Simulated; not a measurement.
# SiPN (triplet): one geometry, many settings

What do other methods and options give for SiPN (triplet) at this geometry, and how long do they take?

Method: the settings change from run to run; program: unnamed code, Gaussian basis.

16 further runs of the same task are left out: 10 that didn't finish, 6 set aside as unsound or not needed.

**1. What is computed**

The geometry is a PBE0/def2-TZVP stationary point (not a proven minimum) of the parent state, kept for this charge and spin.

3 atoms, charge 0, spin multiplicity 3.

Atoms are counted from 1 here; the program's logs count them from 0.

Bond lengths: N1–Si2 1.608 Å, Si2–P3 2.062 Å. Angles: N1–Si2–P3 180.0°.

As a file:

```xyz
3

N     0.0000    0.0000    1.7596
Si    0.0000    0.0000    0.1513
P     0.0000    0.0000   -1.9109
```

**2. FCI/STO-3G**

The input, in.yaml:

```yaml
crystal:
  periodic: [false, false, false]
  atoms:
    - {symbol: N, position_ang: [0.000000, 0.000000, 1.759600]}
    - {symbol: Si, position_ang: [0.000000, 0.000000, 0.151300]}
    - {symbol: P, position_ang: [0.000000, 0.000000, -1.910900]}
basis:
  gaussian: {orbitals: STO-3G}
magnetization: {spin_polarized: false, initial_magnetization: 2}
hamiltonian: {pseudopotentials: {relativity: scalar}}
correlation: {method: fci, electrons: outside_noble_gas}
accuracy: high
scf: {lower_state_search: full}
```

Launch:

```sh
> dft run in.yaml --threads 1 --pin off --events-out ev --progress --plain --max-ram 2393MiB
```

Standard output:

```text
Functional definition: HF
  name "HF"
  cite "Fock, Z. Phys. 61, 126 (1930) doi:10.1007/BF01340294"
  parent pbe
  exchange = exact_x
  correlation = 0
401 factors; integrals over basis functions are off by at most 1.9e-8 eV
mean field evaluation 1: about -18415.9697 eV, gradient 4.8e1 eV
mean field evaluation 2: about -18415.9922 eV, gradient 4.8e1 eV
mean field evaluation 4: about -18424.2580 eV, gradient 2.2e1 eV
mean field evaluation 8: about -18426.8235 eV, gradient 3.7e-1 eV
mean field evaluation 16: about -18420.9117 eV, gradient 2.6e1 eV
mean field evaluation 32: about -18426.6378 eV, gradient 1.0e-1 eV
mean field evaluation 64: about -18426.6295 eV, gradient 5.7e-1 eV
mean field evaluation 96: about -18421.7046 eV, gradient 9.2e0 eV
mean field evaluation 128: about -18369.5187 eV, gradient 2.5e1 eV
mean field evaluation 160: about -18369.2759 eV, gradient 2.8e1 eV
mean field evaluation 192: about -18425.3919 eV, gradient 1.7e-2 eV
mean field evaluation 224: about -18371.3849 eV, gradient 3.8e1 eV
mean field evaluation 256: about -18426.6060 eV, gradient 1.3e-1 eV
mean field -18426.82007178 eV, -677.1731474908 hartree, gradient 9.1e-8 eV, S^2 2.000000; 14 other end points of the search recorded, 0 dependent functions left out
determinant -18426.82007178 eV, -677.1731474908 hartree, with singles and doubles -18432.76496290 eV, -677.3916182096 hartree
determinant -18426.63237816 eV, -677.1662498773 hartree, with singles and doubles -18432.76975345 eV, -677.3917942592 hartree
determinant -18425.42764166 eV, -677.1219766274 hartree, with singles and doubles -18429.27813474 eV, -677.2634796384 hartree
determinant -18424.37922986 eV, -677.0834482046 hartree, with singles and doubles -18429.49128739 eV, -677.2713128537 hartree
determinant -18426.82007178 eV, -677.1731474908 hartree, with singles and doubles -18432.79864553 eV, -677.3928560235 hartree
determinant -18426.63237816 eV, -677.1662498773 hartree, with singles and doubles -18432.85054272 eV, -677.3947632102 hartree
mean field evaluation 288: about -18426.6061 eV, gradient 1.2e-1 eV
unrestricted determinant -18429.42964653 eV, -677.2690475938 hartree, S^2 3.0987
11 core orbitals not correlated: weight in the atoms' cores, before any rotation towards them, 0.999 or more for the frozen orbitals, at most 0.000 for the correlated occupied ones
reference -18426.82007178 eV, -677.1731474908 hartree; 8, 6 occupied and 4, 6 virtual orbitals, 401 factors
state -18433.14078704 eV, -677.4054294922 hartree
11 core orbitals not correlated: weight in the atoms' cores, before any rotation towards them, 0.999 or more for the frozen orbitals, at most 0.000 for the correlated occupied ones
state -18433.13937919 eV, -677.4053777547 hartree
Total energy: -18433.14078704 eV, -677.4054294922 hartree
Relativity: scalar
```

It took 4.3 s on 1 thread of Arm Neoverse V2, shared host.

From the report: 156,168 determinants, symmetry A2.

**3. NEVPT4(SD)(10,8)/STO-3G**

Edit in.yaml of step 2 so:

```diff
@@ -9,5 +9,3 @@
 magnetization: {spin_polarized: false, initial_magnetization: 2}
-hamiltonian: {pseudopotentials: {relativity: scalar}}
-correlation: {method: fci, electrons: outside_noble_gas}
-accuracy: high
-scf: {lower_state_search: full}
+correlation: {method: fic_nevpt4_sd, electrons: outside_noble_gas, active_space: {window: {electrons: 10, orbitals: 8}}}
+scf: {lower_state_search: off}
```

Same command.

Standard output:

```text
Functional definition: HF
  name "HF"
  cite "Fock, Z. Phys. 61, 126 (1930) doi:10.1007/BF01340294"
  parent pbe
  exchange = exact_x
  correlation = 0
these checks for a lower state are left out or cut short: stability, starts, cluster_reference, orbital_swaps, neighbouring_geometries, increment
255 factors; integrals over basis functions are off by at most 3.4e-5 eV
mean field evaluation 1: about -18385.5566 eV, gradient 4.9e1 eV
mean field evaluation 2: about -18385.5751 eV, gradient 4.9e1 eV
mean field evaluation 4: about -18393.8943 eV, gradient 2.2e1 eV
mean field evaluation 8: about -18396.4559 eV, gradient 3.7e-1 eV
mean field evaluation 16: about -18396.4542 eV, gradient 1.6e-6 eV
mean field -18396.45424901 eV, -676.0572240867 hartree, gradient 1.6e-6 eV, S^2 2.000000; 0 other end points of the search recorded, 0 dependent functions left out
reference -18396.45424901 eV, -676.0572240867 hartree; 19, 17 occupied and 4, 6 virtual orbitals, 255 factors
state -18400.35431324 eV, -676.2005488035 hartree
state -18400.35431324 eV, -676.2005488035 hartree; corrected -18402.61791189 eV, -676.2837345194 hartree
Total energy: -18402.61791189 eV, -676.2837345194 hartree
Checks for a lower state left out: stability, starts, cluster_reference, orbital_swaps, neighbouring_geometries, increment
```

Wall time 4.3 s (1 thread of Arm Neoverse V2, shared host).

From the report: 770 determinants; active occupations 2.00, 1.99, 1.84, 1.84, 1.01, 1.01, 0.16, 0.16.

**4. NEVPT4(SD)(4,3)/6-31G**

The input, in.yaml:

```yaml
crystal:
  periodic: [false, false, false]
  atoms:
    - {symbol: N, position_ang: [0.000000, 0.000000, 1.759600]}
    - {symbol: Si, position_ang: [0.000000, 0.000000, 0.151300]}
    - {symbol: P, position_ang: [0.000000, 0.000000, -1.910900]}
basis:
  gaussian: {orbitals: 6-31G}
magnetization: {spin_polarized: false, initial_magnetization: 2}
correlation: {method: fic_nevpt4_sd, electrons: outside_noble_gas, active_space: {window: {electrons: 4, orbitals: 3}}}
accuracy: high
scf: {lower_state_search: light}
```

Launched as before.

Standard output:

```text
Functional definition: HF
  name "HF"
  cite "Fock, Z. Phys. 61, 126 (1930) doi:10.1007/BF01340294"
  parent pbe
  exchange = exact_x
  correlation = 0
729 factors; integrals over basis functions are off by at most 3.1e-9 eV
mean field evaluation 1: about -18599.4393 eV, gradient 4.9e1 eV
mean field evaluation 2: about -18599.5425 eV, gradient 4.9e1 eV
mean field evaluation 4: about -18606.2992 eV, gradient 1.7e1 eV
mean field evaluation 8: about -18607.8838 eV, gradient 7.9e-1 eV
mean field evaluation 16: about -18607.9094 eV, gradient 5.9e-9 eV
mean field evaluation 32: about -18602.5102 eV, gradient 5.3e-5 eV
mean field evaluation 64: about -18606.2926 eV, gradient 6.3e0 eV
mean field evaluation 96: about -18608.0372 eV, gradient 2.4e-1 eV
mean field evaluation 128: about -18606.6594 eV, gradient 4.5e-5 eV
mean field evaluation 160: about -18602.6844 eV, gradient 1.2e0 eV
mean field evaluation 192: about -18606.3274 eV, gradient 3.8e0 eV
mean field evaluation 224: about -18600.1036 eV, gradient 2.4e1 eV
mean field evaluation 256: about -18601.8805 eV, gradient 4.3e0 eV
mean field evaluation 288: about -18607.4410 eV, gradient 3.1e-6 eV
mean field -18608.23444186 eV, -683.8400026239 hartree, gradient 5.9e-8 eV, S^2 2.000000; 18 other end points of the search recorded, 0 dependent functions left out
reference -18608.23444186 eV, -683.8400026239 hartree; 19, 17 occupied and 16, 18 virtual orbitals, 729 factors
state -18608.23444186 eV, -683.8400026239 hartree
state -18608.23444186 eV, -683.8400026239 hartree; corrected -18614.33010282 eV, -684.0640140324 hartree
state -18608.03817801 eV, -683.8327900604 hartree
state -18608.03817801 eV, -683.8327900604 hartree; corrected -18614.17876502 eV, -684.0584524708 hartree
state -18608.23444186 eV, -683.8400026239 hartree; corrected -18614.33010282 eV, -684.0640140324 hartree
state -18607.90938753 eV, -683.8280570976 hartree
state -18607.90938753 eV, -683.8280570976 hartree; corrected -18615.00052975 eV, -684.0886517679 hartree
state -18607.90938753 eV, -683.8280570976 hartree; corrected -18615.00052975 eV, -684.0886517679 hartree
the orbitals are reached from a further start. From the first start the search ends at -18608.23444186 eV, -683.8400026239 hartree
WARN: 1 active orbitals are nearly empty or full. The corrections depend on them more than the energy does, and are more stable in an active space without them
WARN: the results are in doubt because another end's mean lies 0.325 eV lower, and its corrected mean 0.670 eV higher
Total energy: -18615.00052975 eV, -684.0886517679 hartree
In doubt: another end's mean lies 0.325 eV lower, and its corrected mean 0.670 eV higher
```

It took 6.5 s on 1 thread of Arm Neoverse V2, shared host.

From the report: 4 determinants; active occupations 2.00, 1.00, 1.00. The program marks this result as in doubt; its last lines say why.

**5. CASSCF(4,4)/cc-pVDZ**

The input, in.yaml:

```yaml
crystal:
  periodic: [false, false, false]
  atoms:
    - {symbol: N, position_ang: [0.000000, 0.000000, 1.759600]}
    - {symbol: Si, position_ang: [0.000000, 0.000000, 0.151300]}
    - {symbol: P, position_ang: [0.000000, 0.000000, -1.910900]}
basis:
  gaussian: {orbitals: cc-pVDZ}
magnetization: {spin_polarized: false, initial_magnetization: 2}
hamiltonian: {pseudopotentials: {relativity: none}}
correlation: {active_space: {window: {electrons: 4, orbitals: 4}}}
accuracy: high
output: {forces: true}
```

Same command.

Standard output:

```text
Functional definition: HF
  name "HF"
  cite "Fock, Z. Phys. 61, 126 (1930) doi:10.1007/BF01340294"
  parent pbe
  exchange = exact_x
  correlation = 0
988 factors; integrals over basis functions are off by at most 3.9e-9 eV
mean field evaluation 1: about -18602.7505 eV, gradient 4.9e1 eV
mean field evaluation 2: about -18602.7646 eV, gradient 4.9e1 eV
mean field evaluation 4: about -18609.4504 eV, gradient 1.7e1 eV
mean field evaluation 8: about -18610.9872 eV, gradient 3.3e-1 eV
mean field evaluation 16: about -18610.9918 eV, gradient 7.5e-8 eV
mean field evaluation 32: about -18609.7599 eV, gradient 2.2e-6 eV
mean field evaluation 64: about -18611.3342 eV, gradient 4.5e0 eV
mean field evaluation 96: about -18611.3489 eV, gradient 2.7e-3 eV
mean field evaluation 128: about -18610.1947 eV, gradient 7.2e-6 eV
mean field evaluation 160: about -18609.9247 eV, gradient 7.3e0 eV
mean field evaluation 192: about -18611.3459 eV, gradient 1.0e-2 eV
mean field evaluation 224: about -18606.6913 eV, gradient 1.0e1 eV
mean field evaluation 256: about -18560.5440 eV, gradient 1.1e2 eV
mean field -18611.83886629 eV, -683.9724627787 hartree, gradient 2.1e-8 eV, S^2 2.000000; 20 other end points of the search recorded, 0 dependent functions left out
reference -18611.83886629 eV, -683.9724627787 hartree; 19, 17 occupied and 31, 33 virtual orbitals, 988 factors
state -18612.64020402 eV, -684.0019113970 hartree
the calculation of the forces begins
Total energy: -18612.64020402 eV, -684.0019113970 hartree
Atom 0 at     0.000000     0.000000     1.759600 Å, force    -0.000000     0.000000     2.106034 eV/Å
Atom 1 at     0.000000     0.000000     0.151300 Å, force     0.000000    -0.000000    -2.570867 eV/Å
Atom 2 at     0.000000     0.000000    -1.910900 Å, force    -0.000000     0.000000     0.464833 eV/Å
Dipole moment:    -0.000000    -0.000000    -0.190322 e Å
```

Run time: 17 s. Hardware: 1 thread of Arm Neoverse V2, shared host.

From the report: 36 determinants; active occupations 1.90, 1.00, 1.00, 0.10.

(Part 1 of 2 ends here.)
